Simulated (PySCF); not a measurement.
CH2F2, triplet, at the geometry of the source list (a higher spin typed on purpose: for a closed-shell molecule this is an excited state), with bond 4-2 at 1.3 times its length; PySCF with M062X/6-31G*.

The PySCF input:
```python
from pyscf import gto, scf, dft

mol = gto.M(
    atom='''
F    -1.06630000   -0.74440000   -0.06750000
C    -0.00230000    0.07460000    0.00820000
F     1.10940000   -0.67610000   -0.08880000
H    -0.01010000    0.72226000    1.28077000
H    -0.03250000    0.77310000   -0.83900000
''',
    basis='6-31g*',
    spin=2,
    verbose=4,
)

mf = dft.UKS(mol)
mf.xc = 'm062x'
mf.init_guess = 'sap'
mf.kernel()
```

The log (banner, timings and long lists left out):

```
PySCF version 2.14.0

[INPUT] verbose = 4
[INPUT] num. atoms = 5
[INPUT] num. electrons = 26
[INPUT] charge = 0
[INPUT] spin (= nelec alpha-beta = 2S) = 2
[INPUT] symmetry False subgroup None
[INPUT] Mole.unit = angstrom
[INPUT] Symbol           X                Y                Z      unit          X                Y                Z       unit  Magmom
[INPUT]  1 F     -1.066300000000  -0.744400000000  -0.067500000000 AA   -2.015014966624  -1.406712127126  -0.127556513408 Bohr   0.0
[INPUT]  2 C     -0.002300000000   0.074600000000   0.008200000000 AA   -0.004346370086   0.140973568893   0.015495754221 Bohr   0.0
[INPUT]  3 F      1.109400000000  -0.676100000000  -0.088800000000 AA    2.096462162592  -1.277643832818  -0.167807679861 Bohr   0.0
[INPUT]  4 H     -0.010100000000   0.722260000000   1.280770000000 AA   -0.019086233858   1.364873590728   2.420304528559 Bohr   0.0
[INPUT]  5 H     -0.032500000000   0.773100000000  -0.839000000000 AA   -0.061416099048   1.460947266901  -1.585480218510 Bohr   0.0

nuclear repulsion = 76.5559074504672
number of shells = 22
number of NR pGTOs = 89
number of NR cGTOs = 46
basis = 6-31g*
ecp = {}

******** <class 'pyscf.dft.uks.UKS'> ********
method = UKS
initial guess = sap
damping factor = 0
level_shift factor = 0
DIIS = <class 'pyscf.scf.diis.CDIIS'>
diis_start_cycle = 1
diis_space = 8
diis_damp = 0
SCF conv_tol = 1e-09
SCF conv_tol_grad = None
SCF max_cycles = 50
direct_scf = True
direct_scf_tol = 1e-13
number electrons alpha = 14  beta = 12
XC library pyscf.dft.libxc version 7.1.2
    S. Lehtola, C. Steigemann, M. J. T. Oliveira, and M. A. L. Marques,  SoftwareX 7, 1–5 (2018)
XC functionals = m062x
    Y. Zhao and D. G. Truhlar,  Theor. Chem. Acc. 120, 215 (2008)
    Y. Zhao and D. G. Truhlar,  Theor. Chem. Acc. 120, 215 (2008)
radial grids:
    Treutler-Ahlrichs [JCP 102, 346 (1995); DOI:10.1063/1.469408] (M4) radial grids

becke partition: Becke, JCP 88, 2547 (1988); DOI:10.1063/1.454033
pruning grids: <function nwchem_prune>
grids dens level: 3
symmetrized grids: False
atomic radii adjust function: <function treutler_atomic_radii_adjust>
small_rho_cutoff = 0
Set gradient conv threshold to 3.16228e-05
Initial guess from superposition of atomic potentials (doi:10.1021/acs.jctc.8b01089)
This is the Gaussian fit version as described in doi:10.1063/5.0004046.
Found SAP basis sapgrasplarge
tot grids = 62264
init E= -238.330676283223

cycle= 1 E= -238.175744131136  delta_E= 0.155  |g|= 0.821  |ddm|= 5.91

cycle= 2 E= -238.224186565222  delta_E= -0.0484  |g|= 0.952  |ddm|= 4.48

cycle= 3 E= -238.565641944183  delta_E= -0.341  |g|= 0.172  |ddm|= 1.04

cycle= 4 E= -238.578694663181  delta_E= -0.0131  |g|= 0.0419  |ddm|= 0.289

cycle= 5 E= -238.582488040098  delta_E= -0.00379  |g|= 0.0171  |ddm|= 0.306

cycle= 6 E= -238.58369805799  delta_E= -0.00121  |g|= 0.0077  |ddm|= 0.193

cycle= 7 E= -238.583933832819  delta_E= -0.000236  |g|= 0.00228  |ddm|= 0.108

cycle= 8 E= -238.583947414347  delta_E= -1.36e-05  |g|= 0.000639  |ddm|= 0.0165

cycle= 9 E= -238.583948468266  delta_E= -1.05e-06  |g|= 0.000254  |ddm|= 0.0035

cycle= 10 E= -238.58394855318  delta_E= -8.49e-08  |g|= 0.000189  |ddm|= 0.000937

cycle= 11 E= -238.583948571782  delta_E= -1.86e-08  |g|= 5.68e-05  |ddm|= 0.00048

cycle= 12 E= -238.583948574584  delta_E= -2.8e-09  |g|= 2.16e-05  |ddm|= 0.000134

cycle= 13 E= -238.583948575116  delta_E= -5.32e-10  |g|= 4.25e-06  |ddm|= 0.000111

Extra cycle  E= -238.583948575144  delta_E= -2.79e-11  |g|= 2.21e-06  |ddm|= 1.07e-05
converged SCF energy = -238.583948575144  <S^2> = 2.0036358  2S+1 = 3.0024229
```
